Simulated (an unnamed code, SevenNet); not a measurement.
Elastic constant C66 of wurtzite AlN: levels of theory against measurement

Reference value: 131 GPa (measured, temperature not stated, not corrected to a static lattice; as tabulated in Oses et al. (2018), arXiv:1811.08464).

Question: Put these levels in order of the elastic constant C66 that they give for wurtzite AlN, smallest first: B3LYP (VWN-RPA form) (unnamed code), Hartree–Fock (unnamed code), PBEsol (unnamed code), SevenNet-l3i5.

Answer: SevenNet-l3i5 (113 GPa), PBEsol (121 GPa), B3LYP (VWN-RPA form) (140 GPa), Hartree–Fock (162 GPa)

Unless a cell is named, each level is at its own relaxed cell (SevenNet-l3i5 10.63, PBEsol 10.46, B3LYP (VWN-RPA form) 10.52, Hartree–Fock 10.34 Å³/atom).

Differences against the reference: SevenNet-l3i5 -13.7 %, PBEsol -7.6 %, B3LYP (VWN-RPA form) +6.9 %, Hartree–Fock +24 %.

The reference isn't brought to a static lattice, while the calculations are for one, so the differences are not the levels' errors alone.  Each level is taken at its own relaxed cell. K meshes differ between the levels. The unnamed code's density-functional and Hartree–Fock values are scalar-relativistic unless marked +SOC, with PAW data made under PBE.

Machine-learned potentials (SevenNet-l3i5) are trained on DFT data: a solid inside that data is no test of them.

Differences are worked out from the printed values.
